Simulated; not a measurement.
# Data sheet: BeTe (DFT)

BeTe:
```
CELL_PARAMETERS angstrom
      0.00000     2.77722     2.77722
      2.77722     0.00000     2.77722
      2.77722     2.77722     0.00000
ATOMIC_POSITIONS crystal
  Be 0.00000 0.00000 0.00000
  Te 0.25000 0.25000 0.25000
```

Space group F-43m (No. 216), zinc blende; conventional cell a = 5.554 Å, b = 5.554 Å, c = 5.554 Å, α = 90.00°, β = 90.00°, γ = 90.00°.

Method: LDA (plane waves, PAW). The cell and atoms are relaxed at this level. Other levels are named where they apply.

**Cell and energy**

Volume per atom: 21.42 Å³
Density: 5.30 g/cm³
Formation energy from the elements (no fitted shifts): -0.36 eV/atom

**Electronic structure**

- Band gap: 1.79 eV (indirect)
- Valence-band maximum: at Γ
- Conduction-band minimum: at X (3 equivalent valleys)
- Smallest direct gap on the standard path: 3.59 eV
- Electron effective mass: 0.25, 0.25, 1.3 mₑ (principal values)
- Hole effective mass, band 1 of 3 at the edge: 0.32 along [100], 2.6 along [110], 0.78 along [111] (mₑ)
- Hole effective mass, band 2 of 3 at the edge: 0.32 along [100], 0.32 along [110], 0.78 along [111] (mₑ)
- Hole effective mass, band 3 of 3 at the edge: 0.20 along [100], 0.13 along [110], 0.12 along [111] (mₑ)

**Mechanics**

* **Bulk modulus (Birch–Murnaghan fit)**: 63.7 GPa
* **Pressure derivative B′**: 4.0
* **Elastic constants (relaxed ions, GPa)**: C11 = 106, C12 = 42.8, C44 = 53.3
* **Mechanical stability**: stable (all eigenvalues of C positive)
* **Hill bulk and shear moduli**: 63.8 and 43.1 GPa
* **Young's modulus**: 106 GPa
* **Poisson's ratio**: 0.22
* **Debye temperature from the elastic constants**: 339 K
* **Piezoelectric stress constants (proper, relaxed ions, C/m²)**: e14 = e25 = e36 = -0.17

**Phonons**

- Highest zone-centre frequency (without LO–TO term) = 481 cm^-1
- Zone-centre stability = no imaginary mode at Γ

Measured values beside these (the calculation is for a static lattice, so differences also hold thermal and zero-point effects unless the basis says static lattice):

| quantity | measured | LDA | basis and source |
|---|---|---|---|
| gap (eV) | 2.80 | 1.79 (no spin–orbit coupling) | temperature not stated; as given in arXiv:1807.05623 |
| a (Å) | 5.626 | 5.554 | temperature not stated; as given in Fabio Bernardini, Maria Peressi, Vincenzo Fiorentini, Physical review. B, Condensed matter (2000), arXiv:cond-mat/0007180 |
| B₀ (GPa) | 67.0 | 63.7 | room temperature; as given in arXiv:2303.01780 |

Symmetry was held in the LDA relaxation. Signs of piezoelectric constants follow the polarity of the cell as given. The references are the lowest solids computed at this level, not always the standard phases. Scalar-relativistic: spin–orbit coupling is off unless named, which matters more the heavier the elements.

Potentials: the earlier of the program's two PAW sets. The files were generated under PBE; for other functionals the program regenerates the frozen cores, and for LDA and PBEsol the local potential too.
